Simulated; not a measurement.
# BH3 (triplet): the correlation ladder, aug-cc-pVDZ

How much of the correlation energy of BH3 (triplet) does each wave-function method recover here?

Method: aug-cc-pVDZ, core rule «outside noble gas», up to 1 orbitals frozen; program: unnamed code, Gaussian basis.

The runs, in order: UHF; CCSD(T) on ROHF; CCSD(T) on UHF; BCCD(T) on ROHF; CISD; CCSDT(Q) on ROHF; CCSDT(Q) on UHF; CCSDTQ on ROHF; CASSCF and MRCISD+Q, 6 electrons in 7 orbitals; CASSCF and NEVPT2, 6 electrons in 7 orbitals; Full CI.

16 further runs of the same task are left out: 8 for a known fault of the program, 2 that didn't finish, 6 set aside as unsound or not needed.

## (1) The system

The geometry is a PBE0/def2-TZVP stationary point (not a proven minimum).

4 atoms, charge 0, spin multiplicity 3.

Atoms are counted from 1 here; the program's logs count them from 0.

Bond lengths: B1–H2 1.281 Å, B1–H3 1.186 Å, B1–H4 1.281 Å. Angles: H2–B1–H3 117.7°, H2–B1–H4 49.8°, H3–B1–H4 117.7°.

In the tables R marks a restricted open-shell determinant and U an unrestricted one; 'valence' is the active space of 6 electrons in 7 orbitals; energies count from the table's Hartree-Fock row.

## (2) UHF

Input file in.yaml:

```yaml
crystal:
  periodic: [false, false, false]
  atoms:
    - {symbol: B, position_ang: [-0.114887, 0.000009, 0.089052]}
    - {symbol: H, position_ang: [0.311423, 0.539087, -0.991887]}
    - {symbol: H, position_ang: [0.609492, -0.000048, 1.028622]}
    - {symbol: H, position_ang: [0.311340, -0.539134, -0.991888]}
basis:
  gaussian: {orbitals: aug-cc-pVDZ}
magnetization: {spin_polarized: true, initial_magnetization: 2}
hamiltonian: {xc: hf}
output: {orbitals: {seedname: orbitals}}
```

On the command line:

```bash
$ dft run in.yaml --threads 1 --pin off --events-out ev --progress --plain --max-ram 3328MiB --backend cpu
```

The log of the run:

```text
Functional definition: HF
  name "HF"
  cite "Fock, Z. Phys. 61, 126 (1930) doi:10.1007/BF01340294"
  parent pbe
  exchange = exact_x
  correlation = 0
492 factors; their error is unknown
mean field evaluation 1: about -713.6827 eV, gradient 8.7e0 eV
mean field evaluation 2: about -714.4491 eV, gradient 3.0e0 eV
mean field evaluation 4: about -714.6019 eV, gradient 3.6e-1 eV
mean field evaluation 8: about -714.6339 eV, gradient 1.5e-1 eV
mean field -714.63419734 eV, -26.2623223560 hartree, gradient 2.0e-5 eV, S^2 2.007883; 0 other end points of the search recorded, 0 dependent functions left out
reference -714.63419734 eV, -26.2623223560 hartree; 5, 3 occupied and 45, 47 virtual orbitals, 492 factors
Total energy: -714.63419734 eV, -26.2623223560 hartree
```

Wall time 0.12 s (1 thread of AMD EPYC 7R13, shared host).

From the report: ⟨S²⟩ of the determinant 2.008 (pure triplet: 2.00).

## (3) CCSD(T) on ROHF

Changes to in.yaml since step 2:

```diff
@@ -9,4 +9,4 @@
   gaussian: {orbitals: aug-cc-pVDZ}
-magnetization: {spin_polarized: true, initial_magnetization: 2}
-hamiltonian: {xc: hf}
-output: {orbitals: {seedname: orbitals}}
+magnetization: {spin_polarized: false, initial_magnetization: 2}
+correlation: {method: ccsd_t, electrons: outside_noble_gas}
+output: {forces: true}
```

Launched as before.

The log of the run:

```text
Functional definition: HF
  name "HF"
  cite "Fock, Z. Phys. 61, 126 (1930) doi:10.1007/BF01340294"
  parent pbe
  exchange = exact_x
  correlation = 0
480 factors; integrals over basis functions are off by at most 8.6e-4 eV
mean field evaluation 1: about -713.6342 eV, gradient 1.0e1 eV
mean field evaluation 2: about -713.6342 eV, gradient 1.0e1 eV
mean field evaluation 4: about -714.5492 eV, gradient 6.8e-1 eV
mean field evaluation 8: about -714.5555 eV, gradient 1.3e-3 eV
mean field evaluation 16: about -714.5555 eV, gradient 2.5e-6 eV
mean field -714.55552870 eV, -26.2594313365 hartree, gradient 2.5e-6 eV, S^2 2.000000; 0 other end points of the search recorded, 0 dependent functions left out
1 core orbitals not correlated: weight in the atoms' cores, before any rotation towards them, 1.000 or more for the frozen orbitals, at most 0.000 for the correlated occupied ones
reference -714.55552870 eV, -26.2594313365 hartree; 4, 2 occupied and 45, 47 virtual orbitals, 480 factors
second order -2.43338991 eV of doubles, -0.04822436 eV of singles
cycle   1  -2.92407893 eV  change   -4.4e-1 eV  update   4.5e-2
cycle   2  -3.06793213 eV  change   -1.4e-1 eV  update   1.6e-2
cycle   3  -3.07393792 eV  change   -6.0e-3 eV  update   4.5e-3
cycle   4  -3.07397096 eV  change   -3.3e-5 eV  update   1.3e-3
cycle   5  -3.07377446 eV  change    2.0e-4 eV  update   4.5e-4
cycle   6  -3.07378406 eV  change   -9.6e-6 eV  update   1.7e-4
cycle   7  -3.07384028 eV  change   -5.6e-5 eV  update   6.0e-5
cycle   8  -3.07383678 eV  change    3.5e-6 eV  update   2.2e-5
cycle   9  -3.07383097 eV  change    5.8e-6 eV  update   7.8e-6
cycle  10  -3.07383345 eV  change   -2.5e-6 eV  update   2.5e-6
perturbative correction -0.06668843 eV, -0.0024507547 hartree
the calculation of the forces begins
Total energy: -717.69605058 eV, -26.3748433870 hartree
Atom 0 at    -0.114887     0.000009     0.089052 Å, force    -0.402807     0.000031     0.161871 eV/Å
Atom 1 at     0.311423     0.539087    -0.991887 Å, force     0.091290     0.115104    -0.212762 eV/Å
Atom 2 at     0.609492    -0.000048     1.028622 Å, force     0.220246    -0.000017     0.263654 eV/Å
Atom 3 at     0.311340    -0.539134    -0.991888 Å, force     0.091272    -0.115118    -0.212763 eV/Å
Dipole moment:     0.159796    -0.000012    -0.259879 e Å
```

It took 2.3 s on 1 thread of AMD EPYC 7R13, shared host.

From the report: correlation -3.1405 eV; T1 0.017; largest double amplitude 0.03.

## (4) CCSD(T) on UHF

Changes to in.yaml since step 3:

```diff
@@ -9,3 +9,3 @@
   gaussian: {orbitals: aug-cc-pVDZ}
-magnetization: {spin_polarized: false, initial_magnetization: 2}
+magnetization: {spin_polarized: true, initial_magnetization: 2}
 correlation: {method: ccsd_t, electrons: outside_noble_gas}
```

Same command.

The log of the run:

```text
Functional definition: HF
  name "HF"
  cite "Fock, Z. Phys. 61, 126 (1930) doi:10.1007/BF01340294"
  parent pbe
  exchange = exact_x
  correlation = 0
480 factors; integrals over basis functions are off by at most 8.6e-4 eV
mean field evaluation 1: about -713.7109 eV, gradient 8.7e0 eV
mean field evaluation 2: about -713.7110 eV, gradient 8.7e0 eV
mean field evaluation 4: about -714.6162 eV, gradient 8.7e-1 eV
mean field evaluation 8: about -714.6342 eV, gradient 4.1e-4 eV
mean field evaluation 16: about -714.6345 eV, gradient 1.3e-1 eV
mean field -714.63420738 eV, -26.2623227246 hartree, gradient 1.5e-6 eV, S^2 2.007883; 0 other end points of the search recorded, 0 dependent functions left out
1 core orbitals not correlated: weight in the atoms' cores, before any rotation towards them, 1.000 or more for the frozen orbitals, at most 0.000 for the correlated occupied ones
reference -714.63420738 eV, -26.2623227246 hartree; 4, 2 occupied and 45, 47 virtual orbitals, 480 factors
second order -2.39794684 eV of doubles, -0.00000000 eV of singles
cycle   1  -2.83956089 eV  change   -4.4e-1 eV  update   4.5e-2
cycle   2  -2.99046104 eV  change   -1.5e-1 eV  update   1.7e-2
cycle   3  -2.99671574 eV  change   -6.3e-3 eV  update   4.7e-3
cycle   4  -2.99706033 eV  change   -3.4e-4 eV  update   1.3e-3
cycle   5  -2.99693090 eV  change    1.3e-4 eV  update   4.7e-4
cycle   6  -2.99694377 eV  change   -1.3e-5 eV  update   1.8e-4
cycle   7  -2.99700662 eV  change   -6.3e-5 eV  update   6.2e-5
cycle   8  -2.99700019 eV  change    6.4e-6 eV  update   2.3e-5
cycle   9  -2.99699238 eV  change    7.8e-6 eV  update   8.1e-6
cycle  10  -2.99699531 eV  change   -2.9e-6 eV  update   2.6e-6
perturbative correction -0.06509972 eV, -0.0023923707 hartree
the calculation of the forces begins
Total energy: -717.69630240 eV, -26.3748526414 hartree
Atom 0 at    -0.114887     0.000009     0.089052 Å, force    -0.402030     0.000031     0.161615 eV/Å
Atom 1 at     0.311423     0.539087    -0.991887 Å, force     0.091096     0.114966    -0.212537 eV/Å
Atom 2 at     0.609492    -0.000048     1.028622 Å, force     0.219855    -0.000017     0.263459 eV/Å
Atom 3 at     0.311340    -0.539134    -0.991888 Å, force     0.091078    -0.114980    -0.212537 eV/Å
Dipole moment:     0.159848    -0.000012    -0.259932 e Å
```

Run time: 2.3 s. Hardware: 1 thread of AMD EPYC 7R13, shared host; peak memory 0.26 GiB.

From the report: ⟨S²⟩ of the determinant 2.008 (pure triplet: 2.00); correlation -3.0621 eV; T1 0.011; largest double amplitude 0.03.

## (5) BCCD(T) on ROHF

Changes to in.yaml since step 4:

```diff
@@ -9,4 +9,3 @@
   gaussian: {orbitals: aug-cc-pVDZ}
-magnetization: {spin_polarized: true, initial_magnetization: 2}
-correlation: {method: ccsd_t, electrons: outside_noble_gas}
-output: {forces: true}
+magnetization: {spin_polarized: false, initial_magnetization: 2}
+correlation: {method: bccd_t, electrons: outside_noble_gas}
```

Same command.

The log of the run:

```text
Functional definition: HF
  name "HF"
  cite "Fock, Z. Phys. 61, 126 (1930) doi:10.1007/BF01340294"
  parent pbe
  exchange = exact_x
  correlation = 0
480 factors; integrals over basis functions are off by at most 8.6e-4 eV
mean field evaluation 1: about -713.6342 eV, gradient 1.0e1 eV
mean field evaluation 2: about -713.6342 eV, gradient 1.0e1 eV
mean field evaluation 4: about -714.5492 eV, gradient 6.8e-1 eV
mean field evaluation 8: about -714.5555 eV, gradient 1.3e-3 eV
mean field evaluation 16: about -714.5555 eV, gradient 2.5e-6 eV
mean field -714.55552870 eV, -26.2594313365 hartree, gradient 2.5e-6 eV, S^2 2.000000; 0 other end points of the search recorded, 0 dependent functions left out
1 core orbitals not correlated: weight in the atoms' cores, before any rotation towards them, 1.000 or more for the frozen orbitals, at most 0.000 for the correlated occupied ones
reference -714.55552870 eV, -26.2594313365 hartree; 4, 2 occupied and 45, 47 virtual orbitals, 480 factors
second order -2.43338991 eV of doubles, -0.04822436 eV of singles
cycle   1  -2.93082280 eV  change   -4.5e-1 eV  update   4.5e-2
cycle   2  -3.06990653 eV  change   -1.4e-1 eV  update   1.6e-2
cycle   3  -3.07398282 eV  change   -4.1e-3 eV  update   4.8e-3
cycle   4  -3.07345517 eV  change    5.3e-4 eV  update   1.4e-3
cycle   5  -3.07307598 eV  change    3.8e-4 eV  update   4.8e-4
cycle   6  -3.07306214 eV  change    1.4e-5 eV  update   1.8e-4
cycle   7  -3.07312385 eV  change   -6.2e-5 eV  update   6.4e-5
cycle   8  -3.07312265 eV  change    1.2e-6 eV  update   2.4e-5
cycle   9  -3.07311795 eV  change    4.7e-6 eV  update   8.6e-6
cycle  10  -3.07312107 eV  change   -3.1e-6 eV  update   2.8e-6
perturbative correction -0.06727284 eV, -0.0024722313 hartree
Total energy: -717.69592261 eV, -26.3748386843 hartree
```

Run time: 1.2 s. Hardware: 1 thread of AMD EPYC 7R13, shared host; peak memory 0.26 GiB.

From the report: correlation -3.1404 eV; largest double amplitude 0.03.

## (6) CISD

Changes to in.yaml since step 5:

```diff
@@ -10,2 +10,2 @@
 magnetization: {spin_polarized: false, initial_magnetization: 2}
-correlation: {method: bccd_t, electrons: outside_noble_gas}
+correlation: {active_space: {ras: {orbitals: [2, 2, 45], electrons: 6, max_holes: 2, max_particles: 2}, fixed_orbitals: true}}
```

The command is unchanged.

The log of the run:

```text
Functional definition: HF
  name "HF"
  cite "Fock, Z. Phys. 61, 126 (1930) doi:10.1007/BF01340294"
  parent pbe
  exchange = exact_x
  correlation = 0
480 factors; integrals over basis functions are off by at most 8.6e-4 eV
mean field evaluation 1: about -713.6342 eV, gradient 1.0e1 eV
mean field evaluation 2: about -713.6342 eV, gradient 1.0e1 eV
mean field evaluation 4: about -714.5492 eV, gradient 6.8e-1 eV
mean field evaluation 8: about -714.5555 eV, gradient 1.3e-3 eV
mean field -714.55552870 eV, -26.2594313365 hartree, gradient 2.5e-6 eV, S^2 2.000000; 0 other end points of the search recorded, 0 dependent functions left out
reference -714.55552870 eV, -26.2594313365 hartree; 5, 3 occupied and 45, 47 virtual orbitals, 480 factors
state -717.55981441 eV, -26.3698368002 hartree
Total energy: -717.55981441 eV, -26.3698368002 hartree
```

Wall time 1.5 s (1 thread of AMD EPYC 7R13, shared host); peak memory 0.26 GiB.

From the report: 40,448 determinants.

## (7) CCSDT(Q) on ROHF

Changes to in.yaml since step 6:

```diff
@@ -10,2 +10,2 @@
 magnetization: {spin_polarized: false, initial_magnetization: 2}
-correlation: {active_space: {ras: {orbitals: [2, 2, 45], electrons: 6, max_holes: 2, max_particles: 2}, fixed_orbitals: true}}
+correlation: {method: ccsdt_q, electrons: outside_noble_gas}
```

Same command.

The log of the run:

```text
Functional definition: HF
  name "HF"
  cite "Fock, Z. Phys. 61, 126 (1930) doi:10.1007/BF01340294"
  parent pbe
  exchange = exact_x
  correlation = 0
819 factors; integrals over basis functions are off by at most 1.6e-7 eV
mean field evaluation 1: about -713.6342 eV, gradient 1.0e1 eV
mean field evaluation 2: about -713.6342 eV, gradient 1.0e1 eV
mean field evaluation 4: about -714.5492 eV, gradient 6.8e-1 eV
mean field evaluation 8: about -714.5555 eV, gradient 1.3e-3 eV
mean field evaluation 16: about -714.5555 eV, gradient 2.5e-6 eV
mean field -714.55553101 eV, -26.2594314215 hartree, gradient 2.5e-6 eV, S^2 2.000000; 0 other end points of the search recorded, 0 dependent functions left out
1 core orbitals not correlated: weight in the atoms' cores, before any rotation towards them, 1.000 or more for the frozen orbitals, at most 0.000 for the correlated occupied ones
reference -714.55553101 eV, -26.2594314215 hartree; 4, 2 occupied and 45, 47 virtual orbitals, 819 factors
second order -2.43339232 eV of doubles, -0.04822438 eV of singles
cycle   1  -2.92407114 eV  change   -4.4e-1 eV  update   4.9e-2
cycle   2  -3.14765240 eV  change   -2.2e-1 eV  update   2.0e-2
cycle   3  -3.15435544 eV  change   -6.7e-3 eV  update   5.5e-3
cycle   4  -3.15689345 eV  change   -2.5e-3 eV  update   2.5e-3
cycle   5  -3.15641735 eV  change    4.8e-4 eV  update   8.3e-4
cycle   6  -3.15601581 eV  change    4.0e-4 eV  update   3.7e-4
cycle   7  -3.15624535 eV  change   -2.3e-4 eV  update   1.4e-4
cycle   8  -3.15634844 eV  change   -1.0e-4 eV  update   5.6e-5
cycle   9  -3.15631288 eV  change    3.6e-5 eV  update   2.2e-5
cycle  10  -3.15629939 eV  change    1.3e-5 eV  update   8.6e-6
cycle  11  -3.15630237 eV  change   -3.0e-6 eV  update   3.5e-6
cycle  12  -3.15630504 eV  change   -2.7e-6 eV  update   1.6e-6
cycle  13  -3.15630627 eV  change   -1.2e-6 eV  update   5.9e-7
cycle  14  -3.15630593 eV  change    3.4e-7 eV  update   2.5e-7
perturbative correction -0.00142944 eV, -0.0000525309 hartree
Total energy: -717.71326638 eV, -26.3754760559 hartree
```

Wall time 16 s (1 thread of AMD EPYC 7R13, shared host); peak memory 0.35 GiB.

From the report: correlation -3.1577 eV; T1 0.017; largest double amplitude 0.03.

## (8) CCSDT(Q) on UHF

Changes to in.yaml since step 7:

```diff
@@ -9,3 +9,3 @@
   gaussian: {orbitals: aug-cc-pVDZ}
-magnetization: {spin_polarized: false, initial_magnetization: 2}
+magnetization: {spin_polarized: true, initial_magnetization: 2}
 correlation: {method: ccsdt_q, electrons: outside_noble_gas}
```

Same command.

The log of the run:

```text
Functional definition: HF
  name "HF"
  cite "Fock, Z. Phys. 61, 126 (1930) doi:10.1007/BF01340294"
  parent pbe
  exchange = exact_x
  correlation = 0
819 factors; integrals over basis functions are off by at most 1.6e-7 eV
mean field evaluation 1: about -713.7108 eV, gradient 8.7e0 eV
mean field evaluation 2: about -713.7110 eV, gradient 8.7e0 eV
mean field evaluation 4: about -714.6162 eV, gradient 8.7e-1 eV
mean field evaluation 8: about -714.6342 eV, gradient 4.1e-4 eV
mean field evaluation 16: about -714.6344 eV, gradient 1.3e-1 eV
mean field -714.63420974 eV, -26.2623228115 hartree, gradient 1.5e-6 eV, S^2 2.007883; 0 other end points of the search recorded, 0 dependent functions left out
1 core orbitals not correlated: weight in the atoms' cores, before any rotation towards them, 1.000 or more for the frozen orbitals, at most 0.000 for the correlated occupied ones
reference -714.63420974 eV, -26.2623228115 hartree; 4, 2 occupied and 45, 47 virtual orbitals, 819 factors
second order -2.39794911 eV of doubles, -0.00000000 eV of singles
cycle   1  -2.83955313 eV  change   -4.4e-1 eV  update   5.0e-2
cycle   2  -3.06755832 eV  change   -2.3e-1 eV  update   2.1e-2
cycle   3  -3.07574373 eV  change   -8.2e-3 eV  update   5.7e-3
cycle   4  -3.07844375 eV  change   -2.7e-3 eV  update   2.6e-3
cycle   5  -3.07802032 eV  change    4.2e-4 eV  update   8.9e-4
cycle   6  -3.07771905 eV  change    3.0e-4 eV  update   3.8e-4
cycle   7  -3.07795793 eV  change   -2.4e-4 eV  update   1.5e-4
cycle   8  -3.07804375 eV  change   -8.6e-5 eV  update   6.0e-5
cycle   9  -3.07800225 eV  change    4.1e-5 eV  update   2.3e-5
cycle  10  -3.07799026 eV  change    1.2e-5 eV  update   9.2e-6
cycle  11  -3.07799400 eV  change   -3.7e-6 eV  update   3.7e-6
cycle  12  -3.07799672 eV  change   -2.7e-6 eV  update   1.7e-6
cycle  13  -3.07799791 eV  change   -1.2e-6 eV  update   6.5e-7
cycle  14  -3.07799747 eV  change    4.4e-7 eV  update   2.8e-7
cycle  15  -3.07799721 eV  change    2.6e-7 eV  update   1.1e-7
perturbative correction -0.00141960 eV, -0.0000521692 hartree
Total energy: -717.71362654 eV, -26.3754892917 hartree
```

It took 14 s on 1 thread of AMD EPYC 7R13, shared host; peak memory 0.33 GiB.

From the report: ⟨S²⟩ of the determinant 2.008 (pure triplet: 2.00); correlation -3.0794 eV; T1 0.011; largest double amplitude 0.03.

## (9) CCSDTQ on ROHF

Changes to in.yaml since step 8:

```diff
@@ -9,3 +9,3 @@
   gaussian: {orbitals: aug-cc-pVDZ}
-magnetization: {spin_polarized: true, initial_magnetization: 2}
-correlation: {method: ccsdt_q, electrons: outside_noble_gas}
+magnetization: {spin_polarized: false, initial_magnetization: 2}
+correlation: {method: ccsdtq, electrons: outside_noble_gas}
```

On the command line:

```bash
$ dft run in.yaml --threads 2 --pin off --events-out ev --progress --plain --max-ram 49920MiB --backend cuda --devices 0, --max-vram 37GiB
```

The log of the run:

```text
Functional definition: HF
  name "HF"
  cite "Fock, Z. Phys. 61, 126 (1930) doi:10.1007/BF01340294"
  parent pbe
  exchange = exact_x
  correlation = 0
819 factors; integrals over basis functions are off by at most 1.6e-7 eV
mean field evaluation 1: about -713.6342 eV, gradient 1.0e1 eV
mean field evaluation 2: about -713.6342 eV, gradient 1.0e1 eV
mean field evaluation 4: about -714.5492 eV, gradient 6.8e-1 eV
mean field evaluation 8: about -714.5555 eV, gradient 1.3e-3 eV
mean field evaluation 16: about -714.5555 eV, gradient 2.5e-6 eV
mean field -714.55553101 eV, -26.2594314215 hartree, gradient 2.5e-6 eV, S^2 2.000000; 0 other end points of the search recorded, 0 dependent functions left out
1 core orbitals not correlated: weight in the atoms' cores, before any rotation towards them, 1.000 or more for the frozen orbitals, at most 0.000 for the correlated occupied ones
reference -714.55553101 eV, -26.2594314215 hartree; 4, 2 occupied and 45, 47 virtual orbitals, 819 factors
second order -2.43339232 eV of doubles, -0.04822438 eV of singles
cycle   1  -2.92407228 eV  change   -4.4e-1 eV  update   4.9e-2
cycle   2  -3.15074248 eV  change   -2.3e-1 eV  update   2.0e-2
cycle   3  -3.15379030 eV  change   -3.0e-3 eV  update   5.7e-3
cycle   4  -3.15836144 eV  change   -4.6e-3 eV  update   2.7e-3
cycle   5  -3.15843893 eV  change   -7.7e-5 eV  update   8.9e-4
cycle   6  -3.15775175 eV  change    6.9e-4 eV  update   4.1e-4
cycle   7  -3.15787391 eV  change   -1.2e-4 eV  update   1.6e-4
cycle   8  -3.15801399 eV  change   -1.4e-4 eV  update   6.5e-5
cycle   9  -3.15800579 eV  change    8.2e-6 eV  update   2.6e-5
cycle  10  -3.15799025 eV  change    1.6e-5 eV  update   1.0e-5
cycle  11  -3.15798964 eV  change    6.1e-7 eV  update   4.8e-6
cycle  12  -3.15799260 eV  change   -3.0e-6 eV  update   2.2e-6
cycle  13  -3.15799371 eV  change   -1.1e-6 eV  update   8.5e-7
cycle  14  -3.15799365 eV  change    6.5e-8 eV  update   3.9e-7
Total energy: -717.71352466 eV, -26.3754855475 hartree
```

Wall time 12 s (1 × H100 (card shared with other runs) with 2 threads of AMD EPYC 7R13, shared host); peak host memory 0.82 GiB.

From the report: correlation -3.1580 eV; T1 0.017; largest double amplitude 0.03.

## (10) CASSCF and MRCISD+Q, 6 electrons in 7 orbitals

Changes to in.yaml since step 9:

```diff
@@ -10,2 +10,2 @@
 magnetization: {spin_polarized: false, initial_magnetization: 2}
-correlation: {method: ccsdtq, electrons: outside_noble_gas}
+correlation: {method: fic_mrcisd_q, electrons: outside_noble_gas, active_space: {window: {electrons: 6, orbitals: 7}, shells: [{species: B, l: s, shell: 2}, {species: B, l: p, shell: 2}, {species: H, l: s, shell: 1}]}}
```

On the command line:

```bash
$ dft run in.yaml --threads 1 --pin off --events-out ev --progress --plain --max-ram 3328MiB --backend cpu
```

The log of the run:

```text
Functional definition: HF
  name "HF"
  cite "Fock, Z. Phys. 61, 126 (1930) doi:10.1007/BF01340294"
  parent pbe
  exchange = exact_x
  correlation = 0
819 factors; integrals over basis functions are off by at most 1.6e-7 eV
mean field evaluation 1: about -713.6342 eV, gradient 1.0e1 eV
mean field evaluation 2: about -713.6342 eV, gradient 1.0e1 eV
mean field evaluation 4: about -714.5492 eV, gradient 6.8e-1 eV
mean field evaluation 8: about -714.5555 eV, gradient 1.3e-3 eV
mean field -714.55553101 eV, -26.2594314215 hartree, gradient 2.5e-6 eV, S^2 2.000000; 0 other end points of the search recorded, 0 dependent functions left out
reference -714.55553101 eV, -26.2594314215 hartree; 5, 3 occupied and 45, 47 virtual orbitals, 819 factors
state -715.71931259 eV, -26.3021996059 hartree
contracted CI cycle   1: correlation 0.00000000 eV, 0.0000000000 hartree, residual 1.11e1 eV
contracted CI cycle   2: correlation -1.83558880 eV, -0.0674566443 hartree, residual 2.35e0 eV
contracted CI cycle   3: correlation -1.91377789 eV, -0.0703300403 hartree, residual 4.95e-1 eV
contracted CI cycle   4: correlation -1.91778285 eV, -0.0704772196 hartree, residual 1.26e-1 eV
contracted CI cycle   5: correlation -1.91803401 eV, -0.0704864498 hartree, residual 3.22e-2 eV
contracted CI cycle   6: correlation -1.91805015 eV, -0.0704870430 hartree, residual 8.28e-3 eV
contracted CI cycle   7: correlation -1.91805125 eV, -0.0704870833 hartree, residual 2.32e-3 eV
contracted CI cycle   8: correlation -1.91805133 eV, -0.0704870864 hartree, residual 6.21e-4 eV
state -715.71931259 eV, -26.3021996059 hartree; corrected -717.70865818 eV, -26.3753067079 hartree
Total energy: -717.70865818 eV, -26.3753067079 hartree
Checks for a lower state left out: starts, orbital_swaps
```

Run time: 1.7 s. Hardware: 1 thread of AMD EPYC 7R13, shared host; peak memory 0.26 GiB.

From the report: 600 determinants; active occupations 1.98, 1.97, 1.00, 1.00, 0.02, 0.02, 0.01.

(Part 1 of 2 ends here.)
